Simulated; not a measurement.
# SiH (quartet): PBE, r2SCAN, PBE0, B3LYP, CAM-B3LYP, wB97M-V, B2PLYP over vertical spin and charge gaps, cc-pVQZ, part 2 of 3

Gaussian basis; cc-pVQZ, all electrons in the functionals, frozen cores in the correlation of double hybrids and RPA. Earlier steps stand in the parts before.

**17. B3LYP, charge 0, quartet**

The input, in.yaml:

```yaml
crystal:
  periodic: [false, false, false]
  atoms:
    - {symbol: Si, position_ang: [0.000000, 0.000000, 0.000000]}
    - {symbol: H, position_ang: [0.000000, 0.000000, 1.499536]}
basis:
  gaussian: {orbitals: cc-pVQZ}
magnetization: {spin_polarized: true, initial_magnetization: 3}
hamiltonian: {xc: {name: B3LYP}}
```

Launch:

```bash
$ dft run in.yaml --threads 2 --pin off --events-out ev --progress --plain --max-ram 24576MiB --backend cuda --devices 0, --max-vram 18GiB
```

The log of the run (excerpt; [...] marks lines left out):

```text
Functional definition: B3LYP
  name "B3LYP"
  cite "Stephens, Devlin, Chabalowski & Frisch, J. Phys. Chem. 98, 11623 (1994) doi:10.1021/j100096a001"
  cite "Becke, Phys. Rev. A 38, 3098 (1988) doi:10.1103/PhysRevA.38.3098"
  cite "Lee, Yang & Parr, Phys. Rev. B 37, 785 (1988) doi:10.1103/PhysRevB.37.785"
  cite "Vosko, Wilk & Nusair, Can. J. Phys. 58, 1200 (1980) doi:10.1139/p80-159"
[...]
380 factors; their error is unknown
[...]
mean field -7889.98081042 eV, -289.9514467618 hartree, gradient 7.6e-6 eV, S^2 3.751399; 0 other end points of the search recorded, 0 dependent functions left out
reference -7889.98098618 eV, -289.9514532209 hartree; 9, 6 occupied and 80, 83 virtual orbitals, 380 factors
Total energy: -7889.98098618 eV, -289.9514532209 hartree
```

It took 6 s on 1 × H100 (card shared with other runs) with 2 threads of AMD EPYC 7R13, shared host; peak host memory 0.77 GiB.

From the report: ⟨S²⟩ of the determinant 3.751 (pure quartet: 3.75).

**18. B3LYP, charge 0, doublet**

Changes to in.yaml since step 17:

```diff
@@ -7,3 +7,3 @@
   gaussian: {orbitals: cc-pVQZ}
-magnetization: {spin_polarized: true, initial_magnetization: 3}
+magnetization: {spin_polarized: true, initial_magnetization: 1}
 hamiltonian: {xc: {name: B3LYP}}
```

Launched as before.

The log of the run (excerpt; [...] marks lines left out):

```text
Functional definition: B3LYP
  name "B3LYP"
  cite "Stephens, Devlin, Chabalowski & Frisch, J. Phys. Chem. 98, 11623 (1994) doi:10.1021/j100096a001"
  cite "Becke, Phys. Rev. A 38, 3098 (1988) doi:10.1103/PhysRevA.38.3098"
  cite "Lee, Yang & Parr, Phys. Rev. B 37, 785 (1988) doi:10.1103/PhysRevB.37.785"
  cite "Vosko, Wilk & Nusair, Can. J. Phys. 58, 1200 (1980) doi:10.1139/p80-159"
[...]
380 factors; their error is unknown
[...]
mean field -7891.85855850 eV, -290.0204527311 hartree, gradient 1.5e-5 eV, S^2 0.755128; 2 other end points of the search recorded, 0 dependent functions left out
reference -7891.85873462 eV, -290.0204592033 hartree; 8, 7 occupied and 81, 82 virtual orbitals, 380 factors
Total energy: -7891.85873462 eV, -290.0204592033 hartree
```

Wall time 6 s (1 × H100 (card shared with other runs) with 2 threads of AMD EPYC 7R13, shared host); peak host memory 0.77 GiB.

From the report: ⟨S²⟩ of the determinant 0.755 (pure doublet: 0.75).

From charge 0, quartet: -181.2 kJ/mol.

**19. B3LYP, charge 0, sextet**

Changes to in.yaml since step 18:

```diff
@@ -7,3 +7,3 @@
   gaussian: {orbitals: cc-pVQZ}
-magnetization: {spin_polarized: true, initial_magnetization: 1}
+magnetization: {spin_polarized: true, initial_magnetization: 5}
 hamiltonian: {xc: {name: B3LYP}}
```

Launched as before.

The log of the run (excerpt; [...] marks lines left out):

```text
Functional definition: B3LYP
  name "B3LYP"
  cite "Stephens, Devlin, Chabalowski & Frisch, J. Phys. Chem. 98, 11623 (1994) doi:10.1021/j100096a001"
  cite "Becke, Phys. Rev. A 38, 3098 (1988) doi:10.1103/PhysRevA.38.3098"
  cite "Lee, Yang & Parr, Phys. Rev. B 37, 785 (1988) doi:10.1103/PhysRevB.37.785"
  cite "Vosko, Wilk & Nusair, Can. J. Phys. 58, 1200 (1980) doi:10.1139/p80-159"
[...]
380 factors; their error is unknown
[...]
mean field -7879.53556400 eV, -289.5675910361 hartree, gradient 8.4e-6 eV, S^2 8.750008; 0 other end points of the search recorded, 0 dependent functions left out
reference -7879.53578075 eV, -289.5675990014 hartree; 10, 5 occupied and 79, 84 virtual orbitals, 380 factors
Total energy: -7879.53578075 eV, -289.5675990014 hartree
```

Wall time 2.7 s (1 × H100 (card shared with other runs) with 2 threads of AMD EPYC 7R13, shared host); peak host memory 0.77 GiB.

From the report: ⟨S²⟩ of the determinant 8.750 (pure sextet: 8.75).

From charge 0, quartet: +1007.8 kJ/mol.

**20. B3LYP, charge 1, triplet**

Changes to in.yaml since step 19:

```diff
@@ -7,3 +7,4 @@
   gaussian: {orbitals: cc-pVQZ}
-magnetization: {spin_polarized: true, initial_magnetization: 5}
+total_charge: 1
+magnetization: {spin_polarized: true, initial_magnetization: 2}
 hamiltonian: {xc: {name: B3LYP}}
```

Launched as before.

The log of the run (excerpt; [...] marks lines left out):

```text
Functional definition: B3LYP
  name "B3LYP"
  cite "Stephens, Devlin, Chabalowski & Frisch, J. Phys. Chem. 98, 11623 (1994) doi:10.1021/j100096a001"
  cite "Becke, Phys. Rev. A 38, 3098 (1988) doi:10.1103/PhysRevA.38.3098"
  cite "Lee, Yang & Parr, Phys. Rev. B 37, 785 (1988) doi:10.1103/PhysRevB.37.785"
  cite "Vosko, Wilk & Nusair, Can. J. Phys. 58, 1200 (1980) doi:10.1139/p80-159"
[...]
380 factors; their error is unknown
[...]
mean field -7881.65976396 eV, -289.6456539447 hartree, gradient 1.2e-5 eV, S^2 2.004848; 0 other end points of the search recorded, 0 dependent functions left out
reference -7881.65994669 eV, -289.6456606600 hartree; 8, 6 occupied and 81, 83 virtual orbitals, 380 factors
Total energy: -7881.65994669 eV, -289.6456606600 hartree
```

It took 12 s on 1 × H100 (card shared with other runs) with 2 threads of AMD EPYC 7R13, shared host; peak host memory 0.77 GiB.

From the report: ⟨S²⟩ of the determinant 2.005 (pure triplet: 2.00).

From charge 0, quartet: +802.9 kJ/mol.

**21. B3LYP, charge 1, quintet**

Changes to in.yaml since step 20:

```diff
@@ -8,3 +8,3 @@
 total_charge: 1
-magnetization: {spin_polarized: true, initial_magnetization: 2}
+magnetization: {spin_polarized: true, initial_magnetization: 4}
 hamiltonian: {xc: {name: B3LYP}}
```

Same command.

The log of the run (excerpt; [...] marks lines left out):

```text
Functional definition: B3LYP
  name "B3LYP"
  cite "Stephens, Devlin, Chabalowski & Frisch, J. Phys. Chem. 98, 11623 (1994) doi:10.1021/j100096a001"
  cite "Becke, Phys. Rev. A 38, 3098 (1988) doi:10.1103/PhysRevA.38.3098"
  cite "Lee, Yang & Parr, Phys. Rev. B 37, 785 (1988) doi:10.1103/PhysRevB.37.785"
  cite "Vosko, Wilk & Nusair, Can. J. Phys. 58, 1200 (1980) doi:10.1139/p80-159"
[...]
380 factors; their error is unknown
[...]
mean field -7874.68798554 eV, -289.3894458135 hartree, gradient 5.2e-6 eV, S^2 6.000008; 0 other end points of the search recorded, 0 dependent functions left out
reference -7874.68820770 eV, -289.3894539776 hartree; 9, 5 occupied and 80, 84 virtual orbitals, 380 factors
Total energy: -7874.68820770 eV, -289.3894539776 hartree
```

It took 8 s on 1 × H100 (card shared with other runs) with 2 threads of AMD EPYC 7R13, shared host; peak host memory 0.77 GiB.

From the report: ⟨S²⟩ of the determinant 6.000 (pure quintet: 6.00).

From charge 0, quartet: +1475.5 kJ/mol.

**22. CAM-B3LYP, charge 0, quartet**

The input, in.yaml:

```yaml
crystal:
  periodic: [false, false, false]
  atoms:
    - {symbol: Si, position_ang: [0.000000, 0.000000, 0.000000]}
    - {symbol: H, position_ang: [0.000000, 0.000000, 1.499536]}
basis:
  gaussian: {orbitals: cc-pVQZ}
magnetization: {spin_polarized: true, initial_magnetization: 3}
hamiltonian: {xc: {name: CAM-B3LYP}}
```

Same command.

The log of the run (excerpt; [...] marks lines left out):

```text
Functional definition: CAM-B3LYP
  name "CAM-B3LYP"
  cite "Yanai, Tew & Handy, Chem. Phys. Lett. 393, 51 (2004) doi:10.1016/j.cplett.2004.06.011"
  cite "Iikura, Tsuneda, Yanai & Hirao, J. Chem. Phys. 115, 3540 (2001) doi:10.1063/1.1383587"
  cite "Becke, Phys. Rev. A 38, 3098 (1988) doi:10.1103/PhysRevA.38.3098"
  cite "Lee, Yang & Parr, Phys. Rev. B 37, 785 (1988) doi:10.1103/PhysRevB.37.785"
[...]
  # Exact exchange under (alpha + beta erf(omega r))/r, Becke's under what is left of 1/r.
[...]
380 factors; their error is unknown
107 factors; integrals over basis functions are off by at most 1.2e-4 eV
[...]
mean field -7889.47418544 eV, -289.9328286373 hartree, gradient 3.6e-5 eV, S^2 3.751801; 0 other end points of the search recorded, 0 dependent functions left out
reference -7889.47426973 eV, -289.9328317350 hartree; 9, 6 occupied and 80, 83 virtual orbitals, 380 factors
Total energy: -7889.47426973 eV, -289.9328317350 hartree
```

Wall time 8 s (1 × H100 (card shared with other runs) with 2 threads of AMD EPYC 7R13, shared host); peak host memory 0.78 GiB.

From the report: ⟨S²⟩ of the determinant 3.752 (pure quartet: 3.75).

**23. CAM-B3LYP, charge 1, quintet**

Changes to in.yaml since step 22:

```diff
@@ -7,3 +7,4 @@
   gaussian: {orbitals: cc-pVQZ}
-magnetization: {spin_polarized: true, initial_magnetization: 3}
+total_charge: 1
+magnetization: {spin_polarized: true, initial_magnetization: 4}
 hamiltonian: {xc: {name: CAM-B3LYP}}
```

The command is unchanged.

The log of the run (excerpt; [...] marks lines left out):

```text
Functional definition: CAM-B3LYP
  name "CAM-B3LYP"
  cite "Yanai, Tew & Handy, Chem. Phys. Lett. 393, 51 (2004) doi:10.1016/j.cplett.2004.06.011"
  cite "Iikura, Tsuneda, Yanai & Hirao, J. Chem. Phys. 115, 3540 (2001) doi:10.1063/1.1383587"
  cite "Becke, Phys. Rev. A 38, 3098 (1988) doi:10.1103/PhysRevA.38.3098"
  cite "Lee, Yang & Parr, Phys. Rev. B 37, 785 (1988) doi:10.1103/PhysRevB.37.785"
[...]
  # Exact exchange under (alpha + beta erf(omega r))/r, Becke's under what is left of 1/r.
[...]
380 factors; their error is unknown
107 factors; integrals over basis functions are off by at most 1.2e-4 eV
[...]
mean field -7874.18751911 eV, -289.3710540111 hartree, gradient 3.6e-6 eV, S^2 6.000006; 0 other end points of the search recorded, 0 dependent functions left out
reference -7874.18762535 eV, -289.3710579156 hartree; 9, 5 occupied and 80, 84 virtual orbitals, 380 factors
Total energy: -7874.18762535 eV, -289.3710579156 hartree
```

Wall time 9 s (1 × H100 (card shared with other runs) with 2 threads of AMD EPYC 7R13, shared host); peak host memory 0.77 GiB.

From the report: ⟨S²⟩ of the determinant 6.000 (pure quintet: 6.00).

From charge 0, quartet: +1474.9 kJ/mol.

**24. wB97M-V, charge 0, quartet**

The input, in.yaml:

```yaml
crystal:
  periodic: [false, false, false]
  atoms:
    - {symbol: Si, position_ang: [0.000000, 0.000000, 0.000000]}
    - {symbol: H, position_ang: [0.000000, 0.000000, 1.499536]}
basis:
  gaussian: {orbitals: cc-pVQZ}
magnetization: {spin_polarized: true, initial_magnetization: 3}
hamiltonian: {xc: {name: wB97M-V}}
output: {orbitals: {seedname: orbitals}}
```

Same command.

The log of the run (excerpt; [...] marks lines left out):

```text
Functional definition: wB97M-V
  name "wB97M-V"
  cite "Mardirossian & Head-Gordon, J. Chem. Phys. 144, 214110 (2016) doi:10.1063/1.4952647"
  cite "Becke, J. Chem. Phys. 107, 8554 (1997) doi:10.1063/1.475007"
  cite "Vydrov & Van Voorhis, J. Chem. Phys. 133, 244103 (2010) doi:10.1063/1.3521275"
  # Of w^i u^j: cxij and so on, Table III.
[...]
  gx(w, u) = 1 - cx + cx01*u + cx10*w
[...]
      + integral(e_c_pw_mod_opposite_spin*gos(b97_w_opposite, b97_u_opposite)) + vv10(b, c)
365 factors; their error is unknown
89 factors; integrals over basis functions are off by at most 1.6e-4 eV
[...]
mean field -7888.65734289 eV, -289.9028102273 hartree, gradient 1.9e-5 eV, S^2 3.751223; 0 other end points of the search recorded, 0 dependent functions left out
reference -7888.65737462 eV, -289.9028113933 hartree; 9, 6 occupied and 80, 83 virtual orbitals, 365 factors
Total energy: -7888.65737462 eV, -289.9028113933 hartree
```

Run time: 6.5 s. Hardware: 1 × H100 (card shared with other runs) with 2 threads of AMD EPYC 7R13, shared host; peak host memory 0.81 GiB.

From the report: ⟨S²⟩ of the determinant 3.751 (pure quartet: 3.75).

**25. wB97M-V, charge 0, doublet**

The input, in.yaml:

```yaml
crystal:
  periodic: [false, false, false]
  atoms:
    - {symbol: Si, position_ang: [0.000000, 0.000000, 0.000000]}
    - {symbol: H, position_ang: [0.000000, 0.000000, 1.499536]}
basis:
  gaussian: {orbitals: cc-pVQZ}
magnetization: {spin_polarized: true, initial_magnetization: 1}
hamiltonian: {xc: {name: wB97M-V}}
output: {forces: true, orbitals: {seedname: orbitals}}
```

The command is unchanged.

The log of the run:

```text
Functional definition: wB97M-V
  name "wB97M-V"
  cite "Mardirossian & Head-Gordon, J. Chem. Phys. 144, 214110 (2016) doi:10.1063/1.4952647"
  cite "Becke, J. Chem. Phys. 107, 8554 (1997) doi:10.1063/1.475007"
  cite "Vydrov & Van Voorhis, J. Chem. Phys. 133, 244103 (2010) doi:10.1063/1.3521275"
  # Of w^i u^j: cxij and so on, Table III.
  parameter omega = 0.3/bohr
  parameter cx = 0.15
  parameter cx01 = 1.007
  parameter cx10 = 0.259
  parameter css00 = 0.443
  parameter css04 = -1.437
  parameter css10 = -4.535
  parameter css20 = -3.390
  parameter css43 = 4.278
  parameter cos00 = 1.000
  parameter cos10 = 1.358
  parameter cos20 = 2.924
  parameter cos21 = -8.812
  parameter cos60 = -1.390
  parameter cos61 = 9.142
  parameter b = 6.0
  parameter c = 0.01
  gx(w, u) = 1 - cx + cx01*u + cx10*w
  gss(w, u) = css00 + css04*u^4 + css10*w + css20*w^2 + css43*w^4*u^3
  gos(w, u) = cos00 + cos10*w + (cos20 + cos21*u)*w^2 + (cos60 + cos61*u)*w^6
  exchange = spin_sum(e_x_unif_sr(omega)*gx(b97_w, b97_u_x)) + cx*exact_x_sr(omega) + exact_x_lr(omega)
  correlation = spin_sum(e_c_pw_mod_same_spin*gss(b97_w, b97_u_same))
      + integral(e_c_pw_mod_opposite_spin*gos(b97_w_opposite, b97_u_opposite)) + vv10(b, c)
365 factors; their error is unknown
89 factors; integrals over basis functions are off by at most 1.6e-4 eV
mean field evaluation 1: about -7890.3408 eV, gradient 4.9e0 eV
mean field evaluation 2: about -7890.5278 eV, gradient 1.2e0 eV
mean field evaluation 4: about -7890.5417 eV, gradient 8.2e-2 eV
mean field evaluation 8: about -7890.5732 eV, gradient 1.9e-3 eV
mean field evaluation 16: about -7890.5732 eV, gradient 2.1e-5 eV
mean field -7890.57322961 eV, -289.9732177657 hartree, gradient 2.1e-5 eV, S^2 0.752098; 0 other end points of the search recorded, 0 dependent functions left out
the calculation of the forces begins
reference -7890.57326342 eV, -289.9732190082 hartree; 8, 7 occupied and 81, 82 virtual orbitals, 365 factors
Total energy: -7890.57326342 eV, -289.9732190082 hartree
Atom 0 at     0.000000     0.000000     0.000000 Å, force    -0.000000     0.000000    -0.346291 eV/Å
Atom 1 at     0.000000     0.000000     1.499536 Å, force     0.000000    -0.000000     0.346291 eV/Å
Dipole moment:    -0.000000    -0.000000     0.021495 e Å
```

Wall time 7 s (1 × H100 (card shared with other runs) with 2 threads of AMD EPYC 7R13, shared host); peak host memory 0.8 GiB.

From the report: ⟨S²⟩ of the determinant 0.752 (pure doublet: 0.75).

From charge 0, quartet: -184.9 kJ/mol.

**26. wB97M-V, charge 0, sextet**

Changes to in.yaml since step 25:

```diff
@@ -7,3 +7,3 @@
   gaussian: {orbitals: cc-pVQZ}
-magnetization: {spin_polarized: true, initial_magnetization: 1}
+magnetization: {spin_polarized: true, initial_magnetization: 5}
 hamiltonian: {xc: {name: wB97M-V}}
```

Launched as before.

The log of the run:

```text
Functional definition: wB97M-V
  name "wB97M-V"
  cite "Mardirossian & Head-Gordon, J. Chem. Phys. 144, 214110 (2016) doi:10.1063/1.4952647"
  cite "Becke, J. Chem. Phys. 107, 8554 (1997) doi:10.1063/1.475007"
  cite "Vydrov & Van Voorhis, J. Chem. Phys. 133, 244103 (2010) doi:10.1063/1.3521275"
  # Of w^i u^j: cxij and so on, Table III.
  parameter omega = 0.3/bohr
  parameter cx = 0.15
  parameter cx01 = 1.007
  parameter cx10 = 0.259
  parameter css00 = 0.443
  parameter css04 = -1.437
  parameter css10 = -4.535
  parameter css20 = -3.390
  parameter css43 = 4.278
  parameter cos00 = 1.000
  parameter cos10 = 1.358
  parameter cos20 = 2.924
  parameter cos21 = -8.812
  parameter cos60 = -1.390
  parameter cos61 = 9.142
  parameter b = 6.0
  parameter c = 0.01
  gx(w, u) = 1 - cx + cx01*u + cx10*w
  gss(w, u) = css00 + css04*u^4 + css10*w + css20*w^2 + css43*w^4*u^3
  gos(w, u) = cos00 + cos10*w + (cos20 + cos21*u)*w^2 + (cos60 + cos61*u)*w^6
  exchange = spin_sum(e_x_unif_sr(omega)*gx(b97_w, b97_u_x)) + cx*exact_x_sr(omega) + exact_x_lr(omega)
  correlation = spin_sum(e_c_pw_mod_same_spin*gss(b97_w, b97_u_same))
      + integral(e_c_pw_mod_opposite_spin*gos(b97_w_opposite, b97_u_opposite)) + vv10(b, c)
365 factors; their error is unknown
89 factors; integrals over basis functions are off by at most 1.6e-4 eV
mean field evaluation 1: about -7877.8666 eV, gradient 5.3e0 eV
mean field evaluation 2: about -7878.1700 eV, gradient 1.5e0 eV
mean field evaluation 4: about -7878.1927 eV, gradient 1.2e-1 eV
mean field evaluation 8: about -7878.2268 eV, gradient 2.6e-2 eV
mean field evaluation 16: about -7878.2268 eV, gradient 2.9e-5 eV
a density is far from that of the atoms, so the factors are made again for it
540 factors; integrals over basis functions are off by at most 1.3e-3 eV
98 factors; integrals over basis functions are off by at most 6.7e-5 eV
mean field -7878.22709642 eV, -289.5195057392 hartree, gradient 1.2e-5 eV, S^2 8.750007; 0 other end points of the search recorded, 0 dependent functions left out
the calculation of the forces begins
reference -7878.22712734 eV, -289.5195068755 hartree; 10, 5 occupied and 79, 84 virtual orbitals, 540 factors
Total energy: -7878.22712734 eV, -289.5195068755 hartree
Atom 0 at     0.000000     0.000000     0.000000 Å, force    -0.000000    -0.000000    -8.991887 eV/Å
Atom 1 at     0.000000     0.000000     1.499536 Å, force     0.000000    -0.000000     8.991887 eV/Å
Dipole moment:    -0.000000    -0.000000     0.349850 e Å
```

It took 4.2 s on 1 × H100 (card shared with other runs) with 2 threads of AMD EPYC 7R13, shared host; peak host memory 0.81 GiB.

From the report: ⟨S²⟩ of the determinant 8.750 (pure sextet: 8.75).

From charge 0, quartet: +1006.4 kJ/mol.

**27. wB97M-V, charge 1, triplet**

Changes to in.yaml since step 26:

```diff
@@ -7,3 +7,4 @@
   gaussian: {orbitals: cc-pVQZ}
-magnetization: {spin_polarized: true, initial_magnetization: 5}
+total_charge: 1
+magnetization: {spin_polarized: true, initial_magnetization: 2}
 hamiltonian: {xc: {name: wB97M-V}}
```

The command is unchanged.

The log of the run:

```text
Functional definition: wB97M-V
  name "wB97M-V"
  cite "Mardirossian & Head-Gordon, J. Chem. Phys. 144, 214110 (2016) doi:10.1063/1.4952647"
  cite "Becke, J. Chem. Phys. 107, 8554 (1997) doi:10.1063/1.475007"
  cite "Vydrov & Van Voorhis, J. Chem. Phys. 133, 244103 (2010) doi:10.1063/1.3521275"
  # Of w^i u^j: cxij and so on, Table III.
  parameter omega = 0.3/bohr
  parameter cx = 0.15
  parameter cx01 = 1.007
  parameter cx10 = 0.259
  parameter css00 = 0.443
  parameter css04 = -1.437
  parameter css10 = -4.535
  parameter css20 = -3.390
  parameter css43 = 4.278
  parameter cos00 = 1.000
  parameter cos10 = 1.358
  parameter cos20 = 2.924
  parameter cos21 = -8.812
  parameter cos60 = -1.390
  parameter cos61 = 9.142
  parameter b = 6.0
  parameter c = 0.01
  gx(w, u) = 1 - cx + cx01*u + cx10*w
  gss(w, u) = css00 + css04*u^4 + css10*w + css20*w^2 + css43*w^4*u^3
  gos(w, u) = cos00 + cos10*w + (cos20 + cos21*u)*w^2 + (cos60 + cos61*u)*w^6
  exchange = spin_sum(e_x_unif_sr(omega)*gx(b97_w, b97_u_x)) + cx*exact_x_sr(omega) + exact_x_lr(omega)
  correlation = spin_sum(e_c_pw_mod_same_spin*gss(b97_w, b97_u_same))
      + integral(e_c_pw_mod_opposite_spin*gos(b97_w_opposite, b97_u_opposite)) + vv10(b, c)
365 factors; their error is unknown
89 factors; integrals over basis functions are off by at most 1.6e-4 eV
mean field evaluation 1: about -7880.0737 eV, gradient 6.8e0 eV
mean field evaluation 2: about -7880.3804 eV, gradient 1.9e0 eV
mean field evaluation 4: about -7880.4059 eV, gradient 1.2e-1 eV
mean field evaluation 8: about -7880.4378 eV, gradient 2.3e-2 eV
mean field evaluation 16: about -7880.4378 eV, gradient 4.8e-5 eV
mean field -7880.43783027 eV, -289.6007487098 hartree, gradient 4.8e-5 eV, S^2 2.004011; 0 other end points of the search recorded, 0 dependent functions left out
the calculation of the forces begins
reference -7880.43786741 eV, -289.6007500745 hartree; 8, 6 occupied and 81, 83 virtual orbitals, 365 factors
Total energy: -7880.43786741 eV, -289.6007500745 hartree
Atom 0 at     0.000000     0.000000     0.000000 Å, force    -0.000000    -0.000000    -0.585364 eV/Å
Atom 1 at     0.000000     0.000000     1.499536 Å, force     0.000000     0.000000     0.585364 eV/Å
Dipole moment:     0.000000    -0.000000     0.025147 e Å
```

Wall time 10 s (1 × H100 (card shared with other runs) with 2 threads of AMD EPYC 7R13, shared host); peak host memory 0.81 GiB.

From the report: ⟨S²⟩ of the determinant 2.004 (pure triplet: 2.00).

From charge 0, quartet: +793.1 kJ/mol.

[end of part 2 of 3]
